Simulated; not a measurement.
Rock-salt BaO, treated with r²SCAN+SOC (plane waves, PAW).

Settings: plane-wave cutoff 560 eV, 10×10×10 k mesh, Fermi–Dirac smearing 0.01 eV, PAW data made under PBE.

The cell has the measured lattice: a = b = c = 5.5400 Å, α = β = γ = 90.00°.

Question: Give the computed band gap and Γ–Γ gap.

Answer: 
- band gap = 2.33 eV (direct)
- Γ–Γ gap = 4.63 eV

Measured, for comparison: band gap 4.4 eV (temperature not stated, no zero-point or thermal correction; as tabulated in Abedi et al. (2022), arXiv:2211.14644). Computed (rounded) less measured: band gap -2.07 eV.

Note: cell and atoms aren't relaxed at this level.

The computed numbers hold no vibrational or temperature effects.
